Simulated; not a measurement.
# SiHO2 (doublet): PBE, r2SCAN, PBE0, B3LYP, wB97M-V, B2PLYP, RPA-PBE over vertical spin and charge gaps, cc-pVTZ

How well do these functionals follow the top wave-function level for SiHO2 (doublet) over vertical spin and charge gaps?

Program: an electronic-structure code, Gaussian basis. Level of theory: cc-pVTZ, all electrons in the functionals, frozen cores in the correlation of double hybrids and RPA. These are calculated values, not measurements.

To be run: PBE, r2SCAN, PBE0, B3LYP, wB97M-V, B2PLYP, RPA-PBE, at charge 0, doublet; charge 0, quartet; charge 1, singlet; charge 1, triplet.

6 further runs of the same task are left out: 1 for a known fault of the program, 5 set aside as unsound or not needed.

### 1 What is computed

The geometry is a PBE0/def2-TZVP stationary point (not a proven minimum).

4 atoms, charge 0, spin multiplicity 2.

Atoms are counted from 1 here; the program's logs count them from 0.

Bond lengths: O1–Si3 1.627 Å, O1–H4 0.965 Å, O2–Si3 1.525 Å. Angles: Si3–O1–H4 116.9°, O1–Si3–O2 127.5°.

As a file:

```xyz
4
charge 0, multiplicity 2
O     0.0000    0.1999    1.4346
O     0.0000    0.4066   -1.3852
Si    0.0000   -0.3871   -0.0832
H     0.0000    1.1595    1.5318
```

No dispersion term is added; wB97M-V holds VV10 nonlocal correlation. B3LYP takes the VWN-RPA correlation.

The geometry shown and the zero of energy belong to the point charge 0, doublet. The yardstick, UCCSDT(Q), and other wave-function levels (R restricted, U unrestricted, valence and pair active spaces) come from earlier runs.

### 2 PBE, charge 0, doublet

Contents of in.yaml:

```yaml
crystal:
  periodic: [false, false, false]
  atoms:
    - {symbol: O, position_ang: [0.000000, 0.199858, 1.434628]}
    - {symbol: O, position_ang: [0.000000, 0.406627, -1.385152]}
    - {symbol: Si, position_ang: [0.000000, -0.387106, -0.083158]}
    - {symbol: H, position_ang: [0.000000, 1.159459, 1.531796]}
basis:
  gaussian: {orbitals: cc-pVTZ}
magnetization: {spin_polarized: true, initial_magnetization: 1}
hamiltonian: {xc: {name: PBE}}
output: {orbitals: {seedname: orbitals}}
```

On the command line:

```console
dft run in.yaml --threads 2 --pin off --events-out ev --progress --plain --max-ram 24576MiB --backend cuda --devices 0, --max-vram 18GiB
```

The log of the run (excerpt; [...] marks lines left out):

```text
Functional definition: PBE
  name "PBE"
  cite "Perdew, Burke & Ernzerhof, Phys. Rev. Lett. 77, 3865 (1996) doi:10.1103/PhysRevLett.77.3865"
  parent pbe
[...]
669 factors; their error is unknown
[...]
mean field -11981.85989245 eV, -440.3252294513 hartree, gradient 2.9e-5 eV, S^2 0.753479; 0 other end points of the search recorded, 0 dependent functions left out
reference -11981.85992134 eV, -440.3252305127 hartree; 16, 15 occupied and 92, 93 virtual orbitals, 669 factors
Total energy: -11981.85992134 eV, -440.3252305127 hartree
```

It took 2.9 s on 1 × H100 (card shared with other runs) with 2 threads of AMD EPYC 7R13, shared host; peak host memory 0.76 GiB.

From the report: ⟨S²⟩ of the determinant 0.753 (pure doublet: 0.75).

### 3 PBE, charge 0, quartet

in.yaml: that of step 2 with these lines changed.

```diff
@@ -9,3 +9,3 @@
   gaussian: {orbitals: cc-pVTZ}
-magnetization: {spin_polarized: true, initial_magnetization: 1}
+magnetization: {spin_polarized: true, initial_magnetization: 3}
 hamiltonian: {xc: {name: PBE}}
```

Same command.

The log of the run (excerpt; [...] marks lines left out):

```text
Functional definition: PBE
  name "PBE"
  cite "Perdew, Burke & Ernzerhof, Phys. Rev. Lett. 77, 3865 (1996) doi:10.1103/PhysRevLett.77.3865"
  parent pbe
[...]
669 factors; their error is unknown
[...]
mean field -11976.72736518 eV, -440.1366125528 hartree, gradient 2.3e-6 eV, S^2 3.753479; 9 other end points of the search recorded, 0 dependent functions left out
reference -11976.72739635 eV, -440.1366136986 hartree; 17, 14 occupied and 91, 94 virtual orbitals, 669 factors
Total energy: -11976.72739635 eV, -440.1366136986 hartree
```

It took 13 s on 1 × H100 (card shared with other runs) with 2 threads of AMD EPYC 7R13, shared host; peak host memory 0.77 GiB.

From the report: ⟨S²⟩ of the determinant 3.753 (pure quartet: 3.75).

From charge 0, doublet: +118.4 kcal/mol.

### 4 PBE, charge 1, singlet

in.yaml: that of step 3 with these lines changed.

```diff
@@ -9,3 +9,4 @@
   gaussian: {orbitals: cc-pVTZ}
-magnetization: {spin_polarized: true, initial_magnetization: 3}
+total_charge: 1
+magnetization: {spin_polarized: true, initial_magnetization: 0}
 hamiltonian: {xc: {name: PBE}}
```

On the command line:

```console
dft run in.yaml --threads 1 --pin off --events-out ev --progress --plain --max-ram 4096MiB --backend cpu
```

The log of the run (excerpt; [...] marks lines left out):

```text
Functional definition: PBE
  name "PBE"
  cite "Perdew, Burke & Ernzerhof, Phys. Rev. Lett. 77, 3865 (1996) doi:10.1103/PhysRevLett.77.3865"
  parent pbe
[...]
669 factors; their error is unknown
[...]
mean field -11971.85459659 eV, -439.9575416103 hartree, gradient 4.9e-6 eV, S^2 0.000000; 6 other end points of the search recorded, 0 dependent functions left out
reference -11971.85462414 eV, -439.9575426226 hartree; 15, 15 occupied and 93, 93 virtual orbitals, 669 factors
Total energy: -11971.85462414 eV, -439.9575426226 hartree
```

Wall time 7.5 s (1 thread of AMD EPYC 7R13, shared host).

From the report: ⟨S²⟩ of the determinant 0.000 (pure singlet: 0.00).

From charge 0, doublet: +230.7 kcal/mol.

### 5 PBE, charge 1, triplet

in.yaml: that of step 4 with these lines changed.

```diff
@@ -10,3 +10,3 @@
 total_charge: 1
-magnetization: {spin_polarized: true, initial_magnetization: 0}
+magnetization: {spin_polarized: true, initial_magnetization: 2}
 hamiltonian: {xc: {name: PBE}}
```

On the command line:

```console
dft run in.yaml --threads 2 --pin off --events-out ev --progress --plain --max-ram 24576MiB --backend cuda --devices 0, --max-vram 18GiB
```

The log of the run (excerpt; [...] marks lines left out):

```text
Functional definition: PBE
  name "PBE"
  cite "Perdew, Burke & Ernzerhof, Phys. Rev. Lett. 77, 3865 (1996) doi:10.1103/PhysRevLett.77.3865"
  parent pbe
[...]
669 factors; their error is unknown
[...]
mean field -11970.50995604 eV, -439.9081269813 hartree, gradient 5.0e-6 eV, S^2 2.004467; 6 other end points of the search recorded, 0 dependent functions left out
reference -11970.50998440 eV, -439.9081280235 hartree; 16, 14 occupied and 92, 94 virtual orbitals, 669 factors
Total energy: -11970.50998440 eV, -439.9081280235 hartree
```

Wall time 15 s (1 × H100 (card shared with other runs) with 2 threads of AMD EPYC 7R13, shared host); peak host memory 0.76 GiB.

From the report: ⟨S²⟩ of the determinant 2.004 (pure triplet: 2.00).

From charge 0, doublet: +261.7 kcal/mol.

### 6 r2SCAN, charge 0, doublet

in.yaml: that of step 5 with these lines changed.

```diff
@@ -9,5 +9,4 @@
   gaussian: {orbitals: cc-pVTZ}
-total_charge: 1
-magnetization: {spin_polarized: true, initial_magnetization: 2}
-hamiltonian: {xc: {name: PBE}}
-output: {orbitals: {seedname: orbitals}}
+magnetization: {spin_polarized: true, initial_magnetization: 1}
+hamiltonian: {xc: {name: r2SCAN}}
+output: {forces: true}
```

Launched as before.

The log of the run:

```text
Functional definition: r2SCAN
  name "r2SCAN"
  cite "Furness, Kaplan, Ning, Perdew & Sun, J. Phys. Chem. Lett. 11, 8208 (2020) doi:10.1021/acs.jpclett.0c02405"
  cite "Furness, Kaplan, Ning, Perdew & Sun, J. Phys. Chem. Lett. 11, 9248 (2020) doi:10.1021/acs.jpclett.0c03077"
  parent r2scan
  parameter k0 = 0.174
  parameter k1 = 0.065
  parameter a1 = 4.9479
  exchange = r2scan_x(k0 = k0, k1 = k1, a1 = a1)
  correlation = r2scan_c
669 factors; their error is unknown
mean field evaluation 1: about -11974.9558 eV, gradient 6.0e1 eV
mean field evaluation 2: about -11868.4511 eV, gradient 1.4e2 eV
mean field evaluation 4: about -11986.9002 eV, gradient 1.3e1 eV
mean field evaluation 8: about -11987.4921 eV, gradient 7.8e-2 eV
mean field evaluation 16: about -11987.4597 eV, gradient 4.5e-4 eV
mean field -11987.45974136 eV, -440.5310201031 hartree, gradient 6.3e-5 eV, S^2 0.757422; 0 other end points of the search recorded, 0 dependent functions left out
the calculation of the forces begins
reference -11987.45975120 eV, -440.5310204644 hartree; 16, 15 occupied and 92, 93 virtual orbitals, 669 factors
Total energy: -11987.45975120 eV, -440.5310204644 hartree
Atom 0 at     0.000000     0.199858     1.434628 Å, force     0.000000     0.043274     0.362173 eV/Å
Atom 1 at     0.000000     0.406627    -1.385152 Å, force     0.000000     0.315060    -0.559207 eV/Å
Atom 2 at     0.000000    -0.387106    -0.083158 Å, force    -0.000000    -0.420096     0.205766 eV/Å
Atom 3 at     0.000000     1.159459     1.531796 Å, force     0.000000     0.061762    -0.008732 eV/Å
Dipole moment:     0.000000     0.000845     0.565019 e Å
```

Run time: 2.9 s. Hardware: 1 × H100 (card shared with other runs) with 2 threads of AMD EPYC 7R13, shared host; peak host memory 0.79 GiB.

From the report: ⟨S²⟩ of the determinant 0.757 (pure doublet: 0.75).

### 7 r2SCAN, charge 0, quartet

in.yaml: that of step 6 with these lines changed.

```diff
@@ -9,4 +9,3 @@
   gaussian: {orbitals: cc-pVTZ}
-magnetization: {spin_polarized: true, initial_magnetization: 1}
+magnetization: {spin_polarized: true, initial_magnetization: 3}
 hamiltonian: {xc: {name: r2SCAN}}
-output: {forces: true}
```

The command is unchanged.

The log of the run (excerpt; [...] marks lines left out):

```text
Functional definition: r2SCAN
  name "r2SCAN"
  cite "Furness, Kaplan, Ning, Perdew & Sun, J. Phys. Chem. Lett. 11, 8208 (2020) doi:10.1021/acs.jpclett.0c02405"
  cite "Furness, Kaplan, Ning, Perdew & Sun, J. Phys. Chem. Lett. 11, 9248 (2020) doi:10.1021/acs.jpclett.0c03077"
  parent r2scan
[...]
669 factors; their error is unknown
[...]
mean field -11982.59853725 eV, -440.3523741468 hartree, gradient 1.7e-6 eV, S^2 3.756882; 5 other end points of the search recorded, 0 dependent functions left out
reference -11982.59854817 eV, -440.3523745481 hartree; 17, 14 occupied and 91, 94 virtual orbitals, 669 factors
Total energy: -11982.59854817 eV, -440.3523745481 hartree
```

Wall time 12 s (1 × H100 (card shared with other runs) with 2 threads of AMD EPYC 7R13, shared host); peak host memory 0.79 GiB.

From the report: ⟨S²⟩ of the determinant 3.757 (pure quartet: 3.75).

From charge 0, doublet: +112.1 kcal/mol.

### 8 r2SCAN, charge 1, singlet

in.yaml: that of step 7 with these lines changed.

```diff
@@ -9,3 +9,5 @@
   gaussian: {orbitals: cc-pVTZ}
-magnetization: {spin_polarized: true, initial_magnetization: 3}
+total_charge: 1
+magnetization: {spin_polarized: true, initial_magnetization: 0}
 hamiltonian: {xc: {name: r2SCAN}}
+output: {forces: true}
```

On the command line:

```console
dft run in.yaml --threads 1 --pin off --events-out ev --progress --plain --max-ram 4096MiB --backend cpu
```

The log of the run:

```text
Functional definition: r2SCAN
  name "r2SCAN"
  cite "Furness, Kaplan, Ning, Perdew & Sun, J. Phys. Chem. Lett. 11, 8208 (2020) doi:10.1021/acs.jpclett.0c02405"
  cite "Furness, Kaplan, Ning, Perdew & Sun, J. Phys. Chem. Lett. 11, 9248 (2020) doi:10.1021/acs.jpclett.0c03077"
  parent r2scan
  parameter k0 = 0.174
  parameter k1 = 0.065
  parameter a1 = 4.9479
  exchange = r2scan_x(k0 = k0, k1 = k1, a1 = a1)
  correlation = r2scan_c
669 factors; their error is unknown
mean field evaluation 1: about -11947.1638 eV, gradient 9.3e1 eV
mean field evaluation 2: about -11759.3532 eV, gradient 1.8e2 eV
mean field evaluation 4: about -11965.0739 eV, gradient 5.8e1 eV
mean field evaluation 8: about -11977.2402 eV, gradient 3.6e-1 eV
mean field evaluation 16: about -11977.2078 eV, gradient 1.2e-4 eV
mean field evaluation 32: about -11976.1882 eV, gradient 8.4e0 eV
mean field -11977.25543281 eV, -440.1560186804 hartree, gradient 1.7e-5 eV, S^2 0.286493; 4 other end points of the search recorded, 0 dependent functions left out
the calculation of the forces begins
reference -11977.25544229 eV, -440.1560190289 hartree; 15, 15 occupied and 93, 93 virtual orbitals, 669 factors
Total energy: -11977.25544229 eV, -440.1560190289 hartree
Atom 0 at     0.000000     0.199858     1.434628 Å, force     0.000000    -2.053181    -1.101358 eV/Å
Atom 1 at     0.000000     0.406627    -1.385152 Å, force    -0.000000    -0.445489    -1.187227 eV/Å
Atom 2 at     0.000000    -0.387106    -0.083158 Å, force     0.000000     1.936010     2.313670 eV/Å
Atom 3 at     0.000000     1.159459     1.531796 Å, force    -0.000000     0.562661    -0.025085 eV/Å
Dipole moment:     0.000000    -0.307302     0.369193 e Å
```

It took 8.5 s on 1 thread of AMD EPYC 7R13, shared host.

From the report: ⟨S²⟩ of the determinant 0.286 (pure singlet: 0.00).

From charge 0, doublet: +235.3 kcal/mol.

### 9 r2SCAN, charge 1, triplet

in.yaml: that of step 8 with these lines changed.

```diff
@@ -10,3 +10,3 @@
 total_charge: 1
-magnetization: {spin_polarized: true, initial_magnetization: 0}
+magnetization: {spin_polarized: true, initial_magnetization: 2}
 hamiltonian: {xc: {name: r2SCAN}}
```

On the command line:

```console
dft run in.yaml --threads 2 --pin off --events-out ev --progress --plain --max-ram 24576MiB --backend cuda --devices 0, --max-vram 18GiB
```

The log of the run:

```text
Functional definition: r2SCAN
  name "r2SCAN"
  cite "Furness, Kaplan, Ning, Perdew & Sun, J. Phys. Chem. Lett. 11, 8208 (2020) doi:10.1021/acs.jpclett.0c02405"
  cite "Furness, Kaplan, Ning, Perdew & Sun, J. Phys. Chem. Lett. 11, 9248 (2020) doi:10.1021/acs.jpclett.0c03077"
  parent r2scan
  parameter k0 = 0.174
  parameter k1 = 0.065
  parameter a1 = 4.9479
  exchange = r2scan_x(k0 = k0, k1 = k1, a1 = a1)
  correlation = r2scan_c
669 factors; their error is unknown
mean field evaluation 1: about -11958.5574 eV, gradient 7.4e1 eV
mean field evaluation 2: about -11862.0950 eV, gradient 1.4e2 eV
mean field evaluation 4: about -11961.7506 eV, gradient 5.4e1 eV
mean field evaluation 8: about -11976.2639 eV, gradient 7.9e-1 eV
mean field evaluation 16: about -11976.2352 eV, gradient 2.3e-3 eV
mean field evaluation 32: about -11976.2352 eV, gradient 1.9e-6 eV
mean field -11976.23515706 eV, -440.1185242382 hartree, gradient 4.5e-7 eV, S^2 2.007934; 4 other end points of the search recorded, 0 dependent functions left out
the calculation of the forces begins
reference -11976.23516682 eV, -440.1185245969 hartree; 16, 14 occupied and 92, 94 virtual orbitals, 669 factors
Total energy: -11976.23516682 eV, -440.1185245969 hartree
Atom 0 at     0.000000     0.199858     1.434628 Å, force     0.000000    -0.204105    -1.870663 eV/Å
Atom 1 at     0.000000     0.406627    -1.385152 Å, force    -0.000000     3.282502    -4.348212 eV/Å
Atom 2 at     0.000000    -0.387106    -0.083158 Å, force     0.000000    -3.662305     5.631295 eV/Å
Atom 3 at     0.000000     1.159459     1.531796 Å, force    -0.000000     0.583908     0.587580 eV/Å
Dipole moment:     0.000000    -0.044222     0.080408 e Å
```

Wall time 15 s (1 × H100 (card shared with other runs) with 2 threads of AMD EPYC 7R13, shared host); peak host memory 0.79 GiB.

From the report: ⟨S²⟩ of the determinant 2.008 (pure triplet: 2.00).

From charge 0, doublet: +258.8 kcal/mol.

### 10 PBE0, charge 0, doublet

in.yaml: that of step 9 with these lines changed.

```diff
@@ -9,5 +9,4 @@
   gaussian: {orbitals: cc-pVTZ}
-total_charge: 1
-magnetization: {spin_polarized: true, initial_magnetization: 2}
-hamiltonian: {xc: {name: r2SCAN}}
-output: {forces: true}
+magnetization: {spin_polarized: true, initial_magnetization: 1}
+hamiltonian: {xc: {name: PBE0}}
+output: {forces: true, orbitals: {seedname: orbitals}}
```

The command is unchanged.

The log of the run (excerpt; [...] marks lines left out):

```text
Functional definition: PBE0
  name "PBE0"
  cite "Adamo & Barone, J. Chem. Phys. 110, 6158 (1999) doi:10.1063/1.478522"
  cite "Perdew, Burke & Ernzerhof, Phys. Rev. Lett. 77, 3865 (1996) doi:10.1103/PhysRevLett.77.3865"
  parent pbe
[...]
678 factors; their error is unknown
[...]
mean field -11982.26607833 eV, -440.3401565069 hartree, gradient 3.0e-5 eV, S^2 0.755798; 0 other end points of the search recorded, 0 dependent functions left out
[...]
Total energy: -11982.26609960 eV, -440.3401572887 hartree
Atom 0 at     0.000000     0.199858     1.434628 Å, force    -0.000000     0.159626     0.258997 eV/Å
Atom 1 at     0.000000     0.406627    -1.385152 Å, force    -0.000000     0.194288    -0.323129 eV/Å
Atom 2 at     0.000000    -0.387106    -0.083158 Å, force     0.000000    -0.279641     0.081055 eV/Å
Atom 3 at     0.000000     1.159459     1.531796 Å, force     0.000000    -0.074273    -0.016923 eV/Å
Dipole moment:     0.000000    -0.011666     0.568299 e Å
```

It took 3.7 s on 1 × H100 (card shared with other runs) with 2 threads of AMD EPYC 7R13, shared host; peak host memory 0.79 GiB.

From the report: ⟨S²⟩ of the determinant 0.756 (pure doublet: 0.75).

### 11 PBE0, charge 0, quartet

in.yaml: that of step 10 with these lines changed.

```diff
@@ -9,4 +9,4 @@
   gaussian: {orbitals: cc-pVTZ}
-magnetization: {spin_polarized: true, initial_magnetization: 1}
+magnetization: {spin_polarized: true, initial_magnetization: 3}
 hamiltonian: {xc: {name: PBE0}}
-output: {forces: true, orbitals: {seedname: orbitals}}
+output: {orbitals: {seedname: orbitals}}
```

Launched as before.

The log of the run (excerpt; [...] marks lines left out):

```text
Functional definition: PBE0
  name "PBE0"
  cite "Adamo & Barone, J. Chem. Phys. 110, 6158 (1999) doi:10.1063/1.478522"
  cite "Perdew, Burke & Ernzerhof, Phys. Rev. Lett. 77, 3865 (1996) doi:10.1103/PhysRevLett.77.3865"
  parent pbe
[...]
678 factors; their error is unknown
[...]
mean field -11977.42560218 eV, -440.1622722896 hartree, gradient 1.4e-6 eV, S^2 3.754555; 2 other end points of the search recorded, 0 dependent functions left out
reference -11977.42562572 eV, -440.1622731544 hartree; 17, 14 occupied and 91, 94 virtual orbitals, 678 factors
Total energy: -11977.42562572 eV, -440.1622731544 hartree
```

It took 8.5 s on 1 × H100 (card shared with other runs) with 2 threads of AMD EPYC 7R13, shared host; peak host memory 0.79 GiB.

From the report: ⟨S²⟩ of the determinant 3.755 (pure quartet: 3.75).

From charge 0, doublet: +111.6 kcal/mol.

### 12 PBE0, charge 1, singlet

in.yaml: that of step 11 with these lines changed.

```diff
@@ -9,4 +9,5 @@
   gaussian: {orbitals: cc-pVTZ}
-magnetization: {spin_polarized: true, initial_magnetization: 3}
+total_charge: 1
+magnetization: {spin_polarized: true, initial_magnetization: 0}
 hamiltonian: {xc: {name: PBE0}}
-output: {orbitals: {seedname: orbitals}}
+output: {forces: true, orbitals: {seedname: orbitals}}
```

On the command line:

```console
dft run in.yaml --threads 1 --pin off --events-out ev --progress --plain --max-ram 4096MiB --backend cpu
```

The log of the run (excerpt; [...] marks lines left out):

```text
Functional definition: PBE0
  name "PBE0"
  cite "Adamo & Barone, J. Chem. Phys. 110, 6158 (1999) doi:10.1063/1.478522"
  cite "Perdew, Burke & Ernzerhof, Phys. Rev. Lett. 77, 3865 (1996) doi:10.1103/PhysRevLett.77.3865"
  parent pbe
[...]
678 factors; their error is unknown
[...]
mean field -11972.03966487 eV, -439.9643427441 hartree, gradient 8.8e-6 eV, S^2 0.289189; 4 other end points of the search recorded, 0 dependent functions left out
[...]
Total energy: -11972.03968572 eV, -439.9643435103 hartree
Atom 0 at     0.000000     0.199858     1.434628 Å, force    -0.000000    -1.992256    -1.321139 eV/Å
Atom 1 at     0.000000     0.406627    -1.385152 Å, force     0.000000    -0.546003    -1.008350 eV/Å
Atom 2 at     0.000000    -0.387106    -0.083158 Å, force     0.000000     2.091154     2.339220 eV/Å
Atom 3 at     0.000000     1.159459     1.531796 Å, force    -0.000000     0.447104    -0.009731 eV/Å
Dipole moment:     0.000000    -0.314867     0.363681 e Å
```

Wall time 6.5 s (1 thread of AMD EPYC 7R13, shared host).

From the report: ⟨S²⟩ of the determinant 0.289 (pure singlet: 0.00).

From charge 0, doublet: +235.8 kcal/mol.

### 13 PBE0, charge 1, triplet

in.yaml: that of step 12 with these lines changed.

```diff
@@ -10,3 +10,3 @@
 total_charge: 1
-magnetization: {spin_polarized: true, initial_magnetization: 0}
+magnetization: {spin_polarized: true, initial_magnetization: 2}
 hamiltonian: {xc: {name: PBE0}}
```

On the command line:

```console
dft run in.yaml --threads 2 --pin off --events-out ev --progress --plain --max-ram 24576MiB --backend cuda --devices 0, --max-vram 18GiB
```

The log of the run (excerpt; [...] marks lines left out):

```text
Functional definition: PBE0
  name "PBE0"
  cite "Adamo & Barone, J. Chem. Phys. 110, 6158 (1999) doi:10.1063/1.478522"
  cite "Perdew, Burke & Ernzerhof, Phys. Rev. Lett. 77, 3865 (1996) doi:10.1103/PhysRevLett.77.3865"
  parent pbe
[...]
678 factors; their error is unknown
[...]
mean field -11971.06712525 eV, -439.9286025721 hartree, gradient 8.6e-6 eV, S^2 2.005498; 1 other end points of the search recorded, 0 dependent functions left out
[...]
Total energy: -11971.06714656 eV, -439.9286033554 hartree
Atom 0 at     0.000000     0.199858     1.434628 Å, force    -0.000000    -0.260780    -2.027654 eV/Å
Atom 1 at     0.000000     0.406627    -1.385152 Å, force    -0.000000     3.306560    -4.528671 eV/Å
Atom 2 at     0.000000    -0.387106    -0.083158 Å, force     0.000000    -3.486032     6.042430 eV/Å
Atom 3 at     0.000000     1.159459     1.531796 Å, force     0.000000     0.440252     0.513895 eV/Å
Dipole moment:     0.000000    -0.048333     0.033384 e Å
```

Run time: 7 s. Hardware: 1 × H100 (card shared with other runs) with 2 threads of AMD EPYC 7R13, shared host; peak host memory 0.79 GiB.

From the report: ⟨S²⟩ of the determinant 2.005 (pure triplet: 2.00).

From charge 0, doublet: +258.3 kcal/mol.

[end of part 1 of 3]
